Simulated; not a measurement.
bcc Mo, treated with PBE (PAW).

Numerical settings: plane-wave cutoff 520 eV, 28×28×28 k mesh, Fermi–Dirac smearing of 0.082 eV (set automatically), no spin polarisation, scalar-relativistic PAW data made under PBE.

Computed at the level's own relaxed cell.

Elastic tensor (GPa, Voigt notation, ions relaxed):

```
  457.6   160.5   160.5     0.0     0.0     0.0
  160.5   457.6   160.5     0.0     0.0     0.0
  160.5   160.5   457.6     0.0     0.0     0.0
    0.0     0.0     0.0    98.8     0.0     0.0
    0.0     0.0     0.0     0.0    98.8     0.0
    0.0     0.0     0.0     0.0     0.0    98.8
```

Worked from these constants: the tetragonal shear constant is C′ = (C11 − C12)/2 = 148.6 GPa against C44 = 98.8 GPa, so the C44 shear is the softer. The Zener ratio C44/C′ is about two thirds (1 for an isotropic solid), and the Cauchy pressure C12 − C44 is 61.7 GPa. With C11 + 2C12 = 778.6 GPa all three Born conditions hold; they don't test modes at the zone boundary.

Measured, for comparison: elastic constant C11 478 GPa, elastic constant C12 160 GPa, elastic constant C44 112 GPa (0 K, 300 K values taken to 0 K by the source's computed thermal shift; zero-point effects included; as tabulated in Gong and Corso (2024), arXiv:2406.16634). Against these, the computed C12 agrees closely, C11 is slightly low and C44 is 12 % low.

Note: shear constants of such metals converge slowly with the k mesh.

The program is a first-principles code.
